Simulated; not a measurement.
# The cluster TiCl3 (doublet): single points with varied inputs

How do the results and run time of the cluster TiCl3 (doublet) respond when the settings are drawn wide?

Program: an electronic-structure code, Gaussian basis. Level of theory: the settings change from run to run. These are calculated values, not measurements.

## (1) The geometry

The geometry comes from an earlier relaxation with PBE-D4/def2-SVP; it is a stationary point.

4 atoms, charge 0, spin multiplicity 2.

Atoms are counted from 1 here; the program's logs count them from 0.

Bond lengths: Ti1–Cl2 2.190 Å, Ti1–Cl3 2.189 Å, Ti1–Cl4 2.189 Å. Angles: Cl2–Ti1–Cl3 120.2°, Cl2–Ti1–Cl4 120.0°, Cl3–Ti1–Cl4 119.8°.

## (2) r2SCAN50/def2-SVPD

This run has charge +1, multiplicity 1, unrestricted orbitals, D3(BJ) with three-body dispersion.

in.yaml

```yaml
crystal:
  periodic: [false, false, false]
  atoms:
    - {symbol: Ti, position_ang: [-0.001496, 0.000550, -0.001725]}
    - {symbol: Cl, position_ang: [-1.909127, -1.053342, -0.212964]}
    - {symbol: Cl, position_ang: [1.590893, -0.301437, -1.473446]}
    - {symbol: Cl, position_ang: [0.319739, 1.354229, 1.688126]}
basis:
  gaussian: {orbitals: def2-SVPD}
total_charge: 1
magnetization: {spin_polarized: true, initial_magnetization: 0}
hamiltonian: {xc: {name: r2SCAN50}, dispersion: d3bjatm}
scf: {omitted_lower_state_checks: [starts]}
```

Launch:

```console
dft run in.yaml --threads 4 --pin off --events-out ev --progress --plain --max-ram 3916MiB
```

Standard output:

```text
Functional definition: r2SCAN50
  name "r2SCAN50"
  cite "Bursch, Neugebauer, Ehlert & Grimme, J. Chem. Phys. 156, 134105 (2022) doi:10.1063/5.0086040"
  cite "Furness, Kaplan, Ning, Perdew & Sun, J. Phys. Chem. Lett. 11, 8208 (2020) doi:10.1021/acs.jpclett.0c02405"
  cite "Furness, Kaplan, Ning, Perdew & Sun, J. Phys. Chem. Lett. 11, 9248 (2020) doi:10.1021/acs.jpclett.0c03077"
  parent r2scan
  parameter a = 0.5
  parameter k0 = 0.174
  parameter k1 = 0.065
  parameter a1 = 4.9479
  exchange = (1 - a)*r2scan_x(k0 = k0, k1 = k1, a1 = a1) + a*exact_x
  correlation = r2scan_c
these checks for a lower state are left out or cut short: starts
1093 factors; integrals over basis functions are off by at most 8.3e-4 eV
mean field evaluation 1: about -60650.3434 eV, gradient 3.5e1 eV
mean field evaluation 2: about -60282.1394 eV, gradient 2.9e2 eV
mean field evaluation 4: about -60657.8011 eV, gradient 1.6e1 eV
mean field evaluation 8: about -60659.1489 eV, gradient 8.9e-2 eV
mean field evaluation 16: about -60659.1490 eV, gradient 1.3e-4 eV
mean field -60659.14902809 eV, -2229.1826105342 hartree, gradient 2.0e-5 eV, S^2 0.000000; 0 other end points of the search recorded, 0 dependent functions left out
reference -60659.14905779 eV, -2229.1826116258 hartree; 36, 36 occupied and 79, 79 virtual orbitals, 1093 factors
Total energy: -60659.20796853 eV, -2229.1847765554 hartree
Checks for a lower state left out: starts
```

Wall time 6.5 s (4 threads of Arm Neoverse V2, shared host).

⟨S²⟩ 0.000.

## (3) PBEsol/aug-cc-pVDZ

Set apart from the defaults: charge -1, multiplicity 1, coordinates scaled by 1.12, D3(BJ) dispersion.

in.yaml

```yaml
crystal:
  periodic: [false, false, false]
  atoms:
    - {symbol: Ti, position_ang: [-0.001675, 0.000616, -0.001933]}
    - {symbol: Cl, position_ang: [-2.138222, -1.179743, -0.238520]}
    - {symbol: Cl, position_ang: [1.781800, -0.337610, -1.650260]}
    - {symbol: Cl, position_ang: [0.358108, 1.516737, 1.890701]}
basis:
  gaussian: {orbitals: aug-cc-pVDZ}
total_charge: -1
hamiltonian: {xc: {name: PBEsol}, dispersion: d3bj}
output: {forces: true}
```

Same command.

Standard output (excerpt; [...] marks lines left out):

```text
Functional definition: PBEsol
  name "PBEsol"
  cite "Perdew et al., Phys. Rev. Lett. 100, 136406 (2008) doi:10.1103/PhysRevLett.100.136406"
  cite "Perdew, Burke & Ernzerhof, Phys. Rev. Lett. 77, 3865 (1996) doi:10.1103/PhysRevLett.77.3865"
  parent pbesol
[...]
1509 factors; their error is unknown
[...]
mean field -60587.48531135 eV, -2226.5490175194 hartree, gradient 2.5e-5 eV, S^2 0.000000; 6 other end points of the search recorded, 0 dependent functions left out
[...]
reference -60587.48539646 eV, -2226.5490206472 hartree; 37, 37 occupied and 103, 103 virtual orbitals, 1509 factors
Total energy: -60587.55180834 eV, -2226.5514612390 hartree
Atom 0 at    -0.001675     0.000616    -0.001933 Å, force     0.007053    -0.002433     0.008000 eV/Å
Atom 1 at    -2.138222    -1.179743    -0.238520 Å, force     1.465101     0.809713     0.160875 eV/Å
Atom 2 at     1.781800    -0.337610    -1.650260 Å, force    -1.224273     0.231344     1.128545 eV/Å
Atom 3 at     0.358108     1.516737     1.890701 Å, force    -0.247881    -1.038623    -1.297420 eV/Å
Dipole moment:     0.000064    -0.000539     0.000199 e Å
```

It took 4.1 s on 4 threads of Arm Neoverse V2, shared host.

Largest force 1.682 eV/Å.

## (4) BLYP/cc-pVDZ

Set apart from the defaults: atoms shaken by 0.03 Å, D3(BJ) dispersion, high accuracy.

in.yaml

```yaml
crystal:
  periodic: [false, false, false]
  atoms:
    - {symbol: Ti, position_ang: [-0.019423, 0.023856, -0.029408]}
    - {symbol: Cl, position_ang: [-1.964156, -1.102431, -0.215560]}
    - {symbol: Cl, position_ang: [1.591821, -0.319115, -1.478908]}
    - {symbol: Cl, position_ang: [0.314209, 1.298757, 1.727197]}
basis:
  gaussian: {orbitals: cc-pVDZ}
magnetization: {spin_polarized: true, initial_magnetization: 1}
hamiltonian: {xc: {name: BLYP}, dispersion: d3bj}
accuracy: high
scf: {omitted_lower_state_checks: [starts]}
```

The command is unchanged.

Standard output:

```text
Functional definition: BLYP
  name "BLYP"
  cite "Becke, Phys. Rev. A 38, 3098 (1988) doi:10.1103/PhysRevA.38.3098"
  cite "Lee, Yang & Parr, Phys. Rev. B 37, 785 (1988) doi:10.1103/PhysRevB.37.785"
  parameter beta = 0.0042
  parameter a = 0.04918
  parameter b = 0.132
  parameter c = 0.2533
  parameter d = 0.349
  exchange = b88_x(beta = beta)
  correlation = lyp_c(a = a, b = b, c = c, d = d)
these checks for a lower state are left out or cut short: starts
2161 factors; integrals over basis functions are off by at most 3.2e-9 eV
mean field evaluation 1: about -60684.8755 eV, gradient 3.3e1 eV
mean field evaluation 2: about -60654.7811 eV, gradient 6.4e1 eV
mean field evaluation 4: about -60684.1516 eV, gradient 3.7e1 eV
mean field evaluation 8: about -60690.1889 eV, gradient 1.9e-2 eV
mean field -60690.18892605 eV, -2230.3233057448 hartree, gradient 1.3e-8 eV, S^2 0.754750; 0 other end points of the search recorded, 0 dependent functions left out
reference -60690.18897646 eV, -2230.3233075974 hartree; 37, 36 occupied and 60, 61 virtual orbitals, 2161 factors
Total energy: -60690.51135814 eV, -2230.3351549057 hartree
Checks for a lower state left out: starts
```

Run time: 6 s. Hardware: 4 threads of Arm Neoverse V2, shared host.

⟨S²⟩ 0.755.

## (5) SVWN5/cc-pVDZ

Set apart from the defaults: finite nuclei.

in.yaml

```yaml
crystal:
  periodic: [false, false, false]
  atoms:
    - {symbol: Ti, position_ang: [-0.001496, 0.000550, -0.001725]}
    - {symbol: Cl, position_ang: [-1.909127, -1.053342, -0.212964]}
    - {symbol: Cl, position_ang: [1.590893, -0.301437, -1.473446]}
    - {symbol: Cl, position_ang: [0.319739, 1.354229, 1.688126]}
basis:
  gaussian: {orbitals: cc-pVDZ, nuclear_model: gaussian}
magnetization: {spin_polarized: true, initial_magnetization: 1}
hamiltonian: {xc: {name: SVWN5}}
output: {forces: true}
```

The command is unchanged.

Standard output (excerpt; [...] marks lines left out):

```text
Functional definition: SVWN5
  name "SVWN5"
  cite "Dirac, Proc. Camb. Phil. Soc. 26, 376 (1930) doi:10.1017/S0305004100016108"
  cite "Slater, Phys. Rev. 81, 385 (1951) doi:10.1103/PhysRev.81.385"
  cite "Vosko, Wilk & Nusair, Can. J. Phys. 58, 1200 (1980) doi:10.1139/p80-159"
[...]
1257 factors; their error is unknown
[...]
mean field -60513.34057915 eV, -2223.8242488685 hartree, gradient 4.4e-6 eV, S^2 0.757062; 4 other end points of the search recorded, 0 dependent functions left out
[...]
reference -60513.34064601 eV, -2223.8242513254 hartree; 37, 36 occupied and 60, 61 virtual orbitals, 1257 factors
Total energy: -60513.34064601 eV, -2223.8242513254 hartree
Atom 0 at    -0.001496     0.000550    -0.001725 Å, force     0.001458    -0.002091     0.001751 eV/Å
Atom 1 at    -1.909127    -1.053342    -0.212964 Å, force     0.409409     0.225719     0.043799 eV/Å
Atom 2 at     1.590893    -0.301437    -1.473446 Å, force    -0.341315     0.062836     0.311912 eV/Å
Atom 3 at     0.319739     1.354229     1.688126 Å, force    -0.069552    -0.286465    -0.357462 eV/Å
Dipole moment:    -0.000641     0.000992    -0.000875 e Å
```

Run time: 2 s. Hardware: 4 threads of Arm Neoverse V2, shared host.

Largest force 0.470 eV/Å, dipole 0.01 D, ⟨S²⟩ 0.757.

## (6) The runs in one table

```csv
level,charge,multiplicity,geometry,functions,energy (eV),time
r2SCAN50/def2-SVPD,1,1,relaxed,115,-60659.208,6.5 s
PBEsol/aug-cc-pVDZ,-1,1,scaled,140,-60587.552,4.1 s
BLYP/cc-pVDZ,0,2,shaken,97,-60690.511,6 s
SVWN5/cc-pVDZ,0,2,relaxed,97,-60513.341,2 s
```

## (7) Outcome

| quantity | value |
| --- | --- |
| runs | 4 |
| quickest | SVWN5/cc-pVDZ, 2 s |
| slowest | r2SCAN50/def2-SVPD, 6.5 s |

What this shows: The runs differ in state or geometry as well as level, so their energies can't be set against each other. Run time spans a factor of 3, from SVWN5/cc-pVDZ to r2SCAN50/def2-SVPD. The jobs differ in tasks and options as well as level. At the PBE-D4/def2-SVP geometry and in the same state, the sound runs without point charges leave forces up to 0.47 eV/Å (SVWN5/cc-pVDZ).
